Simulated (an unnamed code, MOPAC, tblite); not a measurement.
# Ladder of methods for the band gap of chalcopyrite CdGeAs2

Reference value: 0.57 eV (measured, temperature not stated, no zero-point or thermal correction, direct; as tabulated in Rashkeev et al. (1999), arXiv:cond-mat/9809378).

```tsv
level (code)	value (eV)	cell (Å³/atom)	difference (eV)
GFN1-xTB (tblite)	0.00	25.47	-0.57
IPEA1-xTB (tblite)	0.00	24.87	-0.57
PM3 semi-empirical Hartree-Fock (MOPAC)	4.06	24.24	+3.49
LDA+SOC (unnamed code)	0.03 (indirect)	24.77	-0.54
PBE+SOC (unnamed code)	0.02 (indirect)	24.77	-0.55
PBEsol+SOC (unnamed code)	0.03 (indirect)	24.77	-0.54
```

Leaving aside GFN1-xTB (doubt noted below), IPEA1-xTB (doubt noted below), PM3 semi-empirical Hartree-Fock (MOPAC) (doubt noted below): Any of these levels can be the nearest once the reference is moved by up to 0.15 eV (a margin picked here for doubts on the reference and the settings, and for temperature and zero-point motion) and values within 0.03 eV count as equal.

Density-functional gaps are differences of (generalised) Kohn–Sham levels of a static lattice; semilocal ones lie below quasiparticle gaps as a rule. Measured gaps hold zero-point and thermal shifts unless a correction is named. Spin–orbit coupling is included only where a level's name says +SOC; with heavier elements it mostly lowers gaps and can invert bands. The measured gap is direct, while LDA, PBE and PBEsol give tiny indirect ones: their bands may be inverted at the zone centre, and their miss there would then be larger than the difference shown. The zeros of GFN1-xTB and IPEA1-xTB stand for small level gaps of 0.08 and 0.05 eV in the supercells run, counted as zero; they don't show that the bands overlap.  GFN1-xTB, IPEA1-xTB, PM3 semi-empirical Hartree-Fock (MOPAC): the gap is read on the k mesh or supercell of the run alone and can be too large. GFN1-xTB, PM3 semi-empirical Hartree-Fock (MOPAC): the method was fitted mainly to molecules. IPEA1-xTB: this parameter set was refitted to ionisation energies, not structures. PM3 semi-empirical Hartree-Fock (MOPAC): gaps of these semi-empirical methods are Hartree–Fock-like level differences, and their formation enthalpies are fitted 298 K values. Values are at the level's own equilibrium cell; LDA+SOC at the measured cell (atoms relaxed with PBEsol); PBE+SOC at the measured cell (atoms relaxed with PBEsol); PBEsol+SOC at the measured cell (atoms relaxed with PBEsol). The unnamed code's density-functional and Hartree–Fock values are scalar-relativistic unless marked +SOC, with PAW data made under PBE.

Differences are worked out from the printed values.

The unnamed code is a quantum-chemistry and plane-wave program.
